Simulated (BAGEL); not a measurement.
**C5H5N (pyridine): HF/cc-pVDZ (density fitting with cc-pvqz-jkfit)**

Aim: the vertical singlet–triplet gap of C5H5N (pyridine) at HF/cc-pVDZ (density fitting with cc-pvqz-jkfit), from 2 runs. 

The calculation is run with BAGEL 1.2.2.

1 further run of the same task is left out (set aside as unsound or not needed).

**Measured values to compare with.**

NIST CCCBDB quotes, for the gas: dipole moment 2.19 D.

The runs below are set against these values where they give the same quantity.

## (1) The system as given

The species is C5H5N (11 atoms), meant as a singlet with charge 0. As SMILES, `c1ccncc1`. Geometry: relaxed at PBE0-D4/def2-TZVP.

Bond lengths: C1–C2 1.385 Å, C2–C3 1.387 Å, C3–N4 1.328 Å, N4–C5 1.328 Å, C1–C6 1.385 Å, C5–C6 1.387 Å, C1–H7 1.084 Å, C2–H8 1.083 Å, C3–H9 1.087 Å, C5–H10 1.087 Å, C6–H11 1.083 Å. Some angles: C1–C2–C3 118.4°, C2–C1–C6 118.5°, C2–C3–N4 123.7°, C3–N4–C5 117.3°, N4–C5–C6 123.7°, C1–C6–C5 118.4°, C1–C2–H8 121.3°, C3–C2–H8 120.3°, C2–C1–H7 120.7°, C6–C1–H7 120.7°.

## (2) The energy at HF/cc-pVDZ (density fitting with cc-pvqz-jkfit)

File input.json:

```json
{ "bagel": [

{
  "title": "molecule",
  "basis": "cc-pvdz.json",
  "df_basis": "cc-pvqz-jkfit",
  "angstrom": true,
  "geometry": [
    { "atom": "C", "xyz": [      -0.667720,      -0.765770,      -0.614490 ] },
    { "atom": "C", "xyz": [      -0.421430,      -0.964970,       0.733820 ] },
    { "atom": "C", "xyz": [       0.365230,      -0.040170,       1.405070 ] },
    { "atom": "N", "xyz": [       0.898380,       1.030300,       0.826760 ] },
    { "atom": "C", "xyz": [       0.654450,       1.209600,      -0.466670 ] },
    { "atom": "C", "xyz": [      -0.117950,       0.346400,      -1.230180 ] },
    { "atom": "H", "xyz": [      -1.277400,      -1.465020,      -1.175580 ] },
    { "atom": "H", "xyz": [      -0.829020,      -1.819610,       1.260330 ] },
    { "atom": "H", "xyz": [       0.577170,      -0.167840,       2.463300 ] },
    { "atom": "H", "xyz": [       1.099920,       2.091180,      -0.919930 ] },
    { "atom": "H", "xyz": [      -0.281610,       0.545900,      -2.282410 ] }
  ]
},

{ "title": "hf" },

{ "title": "print", "file": "orbitals.molden", "orbitals": true }

]}
```

The basis set cc-pVDZ is read from a file made from the Basis Set Exchange's data (not shown).

Launch:

```console
$ BAGEL_NUM_THREADS=1 BAGEL input.json > input.out
```

Log:

```text
* using 1 threads per process

  ===============================================================
  ===============================================================

  *** Geometry ***

  { "atom" : "C", "xyz" : [     -1.261808,     -1.447096,     -1.161218 ] },
  { "atom" : "C", "xyz" : [     -0.796387,     -1.823529,      1.386719 ] },
  { "atom" : "C", "xyz" : [      0.690185,     -0.075910,      2.655197 ] },
  { "atom" : "N", "xyz" : [      1.697692,      1.946985,      1.562350 ] },
  { "atom" : "C", "xyz" : [      1.236731,      2.285813,     -0.881878 ] },
  { "atom" : "C", "xyz" : [     -0.222893,      0.654601,     -2.324703 ] },
  { "atom" : "H", "xyz" : [     -2.413936,     -2.768487,     -2.221524 ] },
  { "atom" : "H", "xyz" : [     -1.566621,     -3.438565,      2.381679 ] },
  { "atom" : "H", "xyz" : [      1.090693,     -0.317172,      4.654962 ] },
  { "atom" : "H", "xyz" : [      2.078548,      3.951757,     -1.738416 ] },
  { "atom" : "H", "xyz" : [     -0.532166,      1.031601,     -4.313130 ] },

  Number of auxiliary basis functions:      891

  Since a DF basis is specified, we compute 2- and 3-index integrals:
    o Being stored without compression. Storage requirement is 0.085 GB

  Number of basis functions:      109
  Number of electrons      :       42

    * METHOD: MOLECULE                             0.98

  *** RHF ***

  === Nuclear Repulsion ===
   207.1817992313

      * DIIS with orbital gradients will be used.

  === RHF iteration (cc-pvdz.json) ===
      0       -246.54494704          0.01155387           0.23
      1       -246.68583018          0.00599161           0.23
      2       -246.71236810          0.00167130           0.24
      3       -246.71529213          0.00061242           0.23
      4       -246.71558270          0.00009439           0.24
      5       -246.71560257          0.00004427           0.23
      6       -246.71560749          0.00002439           0.23
      7       -246.71560922          0.00000818           0.23
      8       -246.71560946          0.00000385           0.23
      9       -246.71560950          0.00000154           0.23
     10       -246.71560951          0.00000048           0.23
     11       -246.71560951          0.00000019           0.23
     12       -246.71560951          0.00000008           0.23
     13       -246.71560951          0.00000002           0.23
     14       -246.71560951          0.00000001           0.23
     15       -246.71560951          0.00000000           0.23
    * SCF iteration converged.

    * Permanent dipole moment:
           (    0.483289,     0.554269,     0.444771) a.u.

    * METHOD: HF                                   4.18

    * METHOD: PRINT                                0.02

  ===============================================================
```

Run time: 5.4 s. Hardware: 1 thread of Arm Neoverse V2, shared host; peak memory 0.25 GiB.

## (3) The triplet at the same level

File calc.json:

```json
{ "bagel": [

{
  "title": "molecule",
  "basis": "cc-pvdz.json",
  "df_basis": "cc-pvqz-jkfit",
  "angstrom": "true",
  "geometry": [
    { "atom": "C", "xyz": [      -0.667720,      -0.765770,      -0.614490 ] },
    { "atom": "C", "xyz": [      -0.421430,      -0.964970,       0.733820 ] },
    { "atom": "C", "xyz": [       0.365230,      -0.040170,       1.405070 ] },
    { "atom": "N", "xyz": [       0.898380,       1.030300,       0.826760 ] },
    { "atom": "C", "xyz": [       0.654450,       1.209600,      -0.466670 ] },
    { "atom": "C", "xyz": [      -0.117950,       0.346400,      -1.230180 ] },
    { "atom": "H", "xyz": [      -1.277400,      -1.465020,      -1.175580 ] },
    { "atom": "H", "xyz": [      -0.829020,      -1.819610,       1.260330 ] },
    { "atom": "H", "xyz": [       0.577170,      -0.167840,       2.463300 ] },
    { "atom": "H", "xyz": [       1.099920,       2.091180,      -0.919930 ] },
    { "atom": "H", "xyz": [      -0.281610,       0.545900,      -2.282410 ] }
  ]
},

{ "title": "uhf", "nopen": 2 },

{ "title": "print", "file": "orbitals.molden", "orbitals": "true" }

]}
```

The basis set cc-pVDZ is read from a file made from the Basis Set Exchange's data (not shown).

Launch:

```console
$ BAGEL_NUM_THREADS=1 BAGEL calc.json > calc.out
```

Log:

```text
* using 1 threads per process

  ===============================================================
  ===============================================================

  *** Geometry ***

  { "atom" : "C", "xyz" : [     -1.261808,     -1.447096,     -1.161218 ] },
  { "atom" : "C", "xyz" : [     -0.796387,     -1.823529,      1.386719 ] },
  { "atom" : "C", "xyz" : [      0.690185,     -0.075910,      2.655197 ] },
  { "atom" : "N", "xyz" : [      1.697692,      1.946985,      1.562350 ] },
  { "atom" : "C", "xyz" : [      1.236731,      2.285813,     -0.881878 ] },
  { "atom" : "C", "xyz" : [     -0.222893,      0.654601,     -2.324703 ] },
  { "atom" : "H", "xyz" : [     -2.413936,     -2.768487,     -2.221524 ] },
  { "atom" : "H", "xyz" : [     -1.566621,     -3.438565,      2.381679 ] },
  { "atom" : "H", "xyz" : [      1.090693,     -0.317172,      4.654962 ] },
  { "atom" : "H", "xyz" : [      2.078548,      3.951757,     -1.738416 ] },
  { "atom" : "H", "xyz" : [     -0.532166,      1.031601,     -4.313130 ] },

  Number of auxiliary basis functions:      891

  Since a DF basis is specified, we compute 2- and 3-index integrals:
    o Being stored without compression. Storage requirement is 0.085 GB

  Number of basis functions:      109
  Number of electrons      :       42

    * METHOD: MOLECULE                             0.97

  *** Open-shell HF ***

  === Nuclear Repulsion ===
   207.1817992313

      * DIIS with orbital gradients will be used.

  === UHF iteration (cc-pvdz.json) ===
      0       -246.34983807          0.02416710           0.47
      1       -246.51062259          0.01309762           0.45
      2       -246.53829764          0.00707579           0.46
      3       -246.55138246          0.00114903           0.46
      4       -246.55185531          0.00039884           0.47
      5       -246.55192730          0.00009911           0.47
      6       -246.55195368          0.00005040           0.46
      7       -246.55195984          0.00003223           0.46
      8       -246.55196431          0.00001995           0.46
      9       -246.55196587          0.00000767           0.46
     10       -246.55196608          0.00000423           0.47
     11       -246.55196614          0.00000256           0.47
     12       -246.55196619          0.00000181           0.47
     13       -246.55196619          0.00000195           0.47
     14       -246.55196617          0.00000162           0.47
     15       -246.55196617          0.00000083           0.46
     16       -246.55196617          0.00000039           0.46
     17       -246.55196617          0.00000017           0.46
     18       -246.55196617          0.00000009           0.47
     19       -246.55196617          0.00000006           0.47
     20       -246.55196617          0.00000004           0.47
     21       -246.55196617          0.00000004           0.47
     22       -246.55196617          0.00000004           0.47
     23       -246.55196617          0.00000004           0.47
     24       -246.55196617          0.00000002           0.47
     25       -246.55196617          0.00000001           0.47
     26       -246.55196617          0.00000001           0.46
    * SCF iteration converged.

    * S^2 (UHF) is 2.0208

    * Permanent dipole moment:
           (    0.402939,     0.462113,     0.370838) a.u.

    * METHOD: UHF                                 13.02

    * METHOD: PRINT                                0.02

  ===============================================================
```

It took 14 s on 1 thread of Arm Neoverse V2, shared host; peak memory 0.25 GiB.

## (4) Summary of results

At HF/cc-pVDZ (density fitting with cc-pvqz-jkfit):

```
                                        quantity          value
                           singlet: total energy  -246.71561 Eh
                          singlet: dipole moment         2.18 D
                            singlet: HOMO energy       -9.42 eV
                            singlet: LUMO energy        3.24 eV
                          singlet: HOMO–LUMO gap       12.66 eV
                           triplet: total energy  -246.55197 Eh
                          triplet: dipole moment         1.82 D
                                   triplet: ⟨S²⟩          2.021
vertical energy of the triplet above the singlet       4.453 eV
```

In words: At this shape the triplet lies 4.45 eV (430 kJ/mol) above the singlet. At HF/cc-pVDZ: Experiment gives 2.19 D for the dipole moment (NIST CCCBDB), so the computed value is within 0.01 D.
